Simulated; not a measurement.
A run. Input:

Input:
```yaml
crystal:
  lattice:
    - [0.0, 2.8917021925, 2.8917021925]
    - [2.8917021925, 0.0, 2.8917021925]
    - [2.8917021925, 2.8917021925, 0.0]
  atoms:
    - { symbol: Sr, position: [0.0, 0.0, 0.0] }
kpoints:
  mp_grid: { grid: [12, 12, 12] }
  band_path:
    path:
      - [[0.0, 0.0, 0.0], [0.5, 0.0, 0.5], [0.625, 0.25, 0.625]]  # Γ-X-U
      - [[0.375, 0.375, 0.75], [0.0, 0.0, 0.0], [0.5, 0.5, 0.5], [0.5, 0.25, 0.75], [0.5, 0.0, 0.5]]  # K-Γ-L-W-X
    npoints: 18
basis: { xc_grid: 2 }
hamiltonian:
  xc: lda
  pseudopotentials: { paw: { folder: ./paw }, kind: paw }
scf:
  n_extra_bands: 8
  convergence: { dr2_threshold: 0.0000000001 }
  occupations: { method: gaussian, width: 0.1 }
checkpoint: { write: metal.run }
output:
  forces: true
  stress: true
  eigenvalues: true
  cutoff_correction: 700 eV
  dos:
    e_range: [-15.0, 12.0]
    de: 0.05
    nscf_kmesh: { grid: [19, 19, 19] }
    projected: { site_lists: { cell: [Sr] } }
```

Output (shortened):

```
Pseudopotential: Sr, paw, valence charge 10
Functional definition: SPW92
Crystal: 1 atoms, lattice volume = 48.360 Å³
Basis set: ecut = 420 eV, 941 PW (Γ), exchange–correlation on 60×60×60 points (8 copies of the dense FFT grid, shifted against one another)
Bands: 13, of which v1, the nominal top of the filled ones, is band 5 counted from 1 (4 counted from 0)
Symmetry: 48 space group operations
Space group: Fm-3m (ITA 225), of the structure as read, at distance tolerance 3.6e-5 Å
k-points: 72 of 1728
SCF iter   1: F=—  HF=-3444.333928 eV  |F-HF|=—  |Δ(HF+E_count)|=         —  Δρ=3.77e-3  dr2=1.20e-2  ethr=3.10e-3  ⟨swp⟩=7.5  Hψ=7880  notcnv=0  defer=12
preconditioner: auto → none
SCF iter   2: F=—  HF=-3444.335117 eV  |F-HF|=—  |Δ(HF+E_count)|=   1.19e-3  Δρ=2.61e-3  dr2=6.05e-3  ethr=1.20e-4  ⟨swp⟩=1.4  Hψ=1554  notcnv=0  defer=32
SCF iter   3: F=—  HF=-3444.335143 eV  |F-HF|=—  |Δ(HF+E_count)|=   2.54e-5  Δρ=7.88e-4  dr2=5.90e-4  ethr=6.05e-5  ⟨swp⟩=1.0  Hψ=775  notcnv=0  defer=32
SCF iter   4: F=—  HF=-3444.334944 eV  |F-HF|=—  |Δ(HF+E_count)|=   1.99e-4  Δρ=2.56e-4  dr2=3.82e-5  ethr=5.90e-6  ⟨swp⟩=2.2  Hψ=1080  notcnv=0  defer=32
SCF iter   5: F=—  HF=-3444.334934 eV  |F-HF|=—  |Δ(HF+E_count)|=   1.02e-5  Δρ=7.26e-5  dr2=4.07e-6  ethr=3.82e-7  ⟨swp⟩=2.3  Hψ=1095  notcnv=0  defer=32
SCF iter   6: F=—  HF=-3444.334925 eV  |F-HF|=—  |Δ(HF+E_count)|=   8.06e-6  Δρ=2.19e-5  dr2=3.49e-7  ethr=4.07e-8  ⟨swp⟩=2.3  Hψ=1114  notcnv=0  defer=32
SCF iter   7: F=—  HF=-3444.334929 eV  |F-HF|=—  |Δ(HF+E_count)|=   3.94e-6  Δρ=1.57e-6  dr2=1.98e-9  ethr=3.49e-9  ⟨swp⟩=2.3  Hψ=1069  notcnv=0  defer=32
SCF iter   8: F=-3444.334929 eV  HF=-3444.334929 eV  |F-HF|=1.82e-12  |Δ(HF+E_count)|=   1.07e-9  Δρ=9.15e-8  dr2=3.06e-12  ethr=1.00e-12  ⟨swp⟩=10.0  Hψ=5424  notcnv=0
SCF 1 converged in 8 iterations: F = -3444.334929 eV  dr2 = 3.06e-12
NSCF: frozen V_eff on 110 k-points
NSCF: frozen V_eff on 220 k-points
SCF converged after 8 iterations
Free energy (F): -3444.334929 eV
Harris-Foulkes:  -3444.334929 eV  (|F-HF|=1.82e-12)
Internal energy: -3444.330832 eV  (E = F + TS)
E sigma→0 (E₀):  -3444.332881 eV
Entropy (-TS):   -0.004097 eV (-4.097 meV/atom)
Estimated correction to a cutoff of 700 eV: -0.000138 eV
Fermi energy:    5.840413 eV
--- Per-component energies (eV) ---
  E_band       = -126.693606
  E_kinetic    = 230.269480
  E_local      = -758.445686  (includes V_loc(G=0)·N_el)
  E_nonlocal   = 238.168909
  E_hartree    = 180.668872
  E_xc         = -171.746323
  E_vxc        = -153.187159  (∫ρ·V_xc dr)
  E_paw        = -2592.765759  (= ΣΔE_a)
  E_vpaw       = -44.836841  (= ΣTr[D̂ρ^β])
  E_aug_tail   = -0.000016  (compensation charges beyond the density's cutoff)
  E_ewald      = -570.774444
  E_core_change = 0.294135  (= ΣΔE_core)
  E_smearing   = -0.004097  (= −TS)
  E_closure    = 0.000000  (closes the sum)
  Σ components = -3444.334929   (vs F -3444.334929, Δ=0.00e0)
  [band-id]    e_kinetic+e_local+e_nonlocal+2·e_hartree+e_vxc+e_vpaw+e_augmentation_tail = -126.693567   (vs E_band -126.693606, Δ=3.90e-5)
--- Forces (eV/Å), atoms counted from 1 ---
  atom   1  Sr     0.00000000     0.00000000     0.00000000
  max |Σ_I F_I| component: 0.0 eV/Å
--- Stress (GPa, compression-positive) ---
        0.075825       0.000000       0.000000
        0.000000       0.075825       0.000000
        0.000000       0.000000       0.075825
  P = ⅓ Tr σ = 0.0758 GPa (0.758 kbar)
--- Band table (eV; the first three rows and the last of 72) ---
  k-point 0: bands = ["-30.4733", "-12.3476", "-12.3476", "-12.3476", "1.9575", "8.2103", "8.2103", "8.2103", "9.8890", "9.8890", "13.2592", "15.5826", "15.5826"]
  k-point 1: bands = ["-30.4716", "-12.3697", "-12.3505", "-12.3505", "2.0855", "8.0201", "8.2711", "8.2711", "9.8052", "9.8052", "13.5874", "14.9770", "15.8630"]
  k-point 2: bands = ["-30.4668", "-12.4291", "-12.3582", "-12.3582", "2.4540", "7.5801", "8.3900", "8.3900", "9.6857", "9.6857", "13.8506", "14.6278", "16.6066"]
  k-point 71: bands = ["-30.4387", "-12.5532", "-12.5532", "-12.4648", "5.8048", "6.5071", "6.5071", "8.2753", "11.4668", "11.8400", "11.9304", "11.9304", "14.5391"]
```

Cost: roughly 11 core-seconds on shared cores.

The cell was relaxed with LDA under the symmetry of its start. The volume lies 12 % below the measured one (static lattice; 0 K; as given in Gábor I. Csonka, John P. Perdew, Adrienn Ruzsinszky et al., Physical Review B (2009), arXiv:0903.4037). Scalar-relativistic: spin–orbit coupling is off unless named, which matters more the heavier the elements.

Potentials: the earlier of the program's two PAW sets. The files were generated under PBE; for other functionals the program regenerates the frozen cores, and for LDA and PBEsol the local potential too.

The program is a plane-wave DFT code.
